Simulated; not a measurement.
With the unnamed program at the LDA level (PAW), Ge in the diamond structure (Fd-3m) relaxes to a = 5.621 Å. Ge has 4 nearest neighbours from 2.43 Å (tetrahedral).

Electronic character: no gap, with almost no states at the Fermi level (zero-gap or semimetallic).

An equation-of-state fit gives a bulk modulus of 71.7 GPa. The relaxed-ion elastic constants in GPa are C11 = 121, C12 = 47.1, C44 = 61.6. The elastic constants imply a Debye temperature near 356 K. The highest mode at Γ lies at 288 cm⁻¹.

Measured, for comparison: gap (eV) 0.79 [static lattice; as given in Anna Miglio, Véronique Brousseau-Couture, Emile Godbout et al., npj Computational Materials (2020), arXiv:2011.12765] against 0.00 (no spin–orbit coupling); a (Å) 5.644 [static lattice; 0 K; as given in Daniel Mejia-Rodriguez, S. B. Trickey, Physical review. B. (2018), arXiv:1807.09216] against 5.621; B₀ (GPa) 77.3 [static lattice; 0 K; as given in arXiv:2110.11888] against 71.7. The calculation is for a static lattice.

Symmetry was held in the LDA relaxation. The volume moved by -26 % from the start of the relaxation. As this level gives no gap, shear constants depend on the k-mesh and smearing (Fermi–Dirac, 0.1 eV here). As this level gives no gap, phonon frequencies hold no LO–TO term and depend on the k-mesh and smearing (Fermi–Dirac, 0.1 eV here). Spin–orbit coupling is left out wherever it is not named.

Potentials: the earlier of the program's two PAW sets. The files were generated under PBE; for other functionals the program regenerates the frozen cores, and for LDA and PBEsol the local potential too.
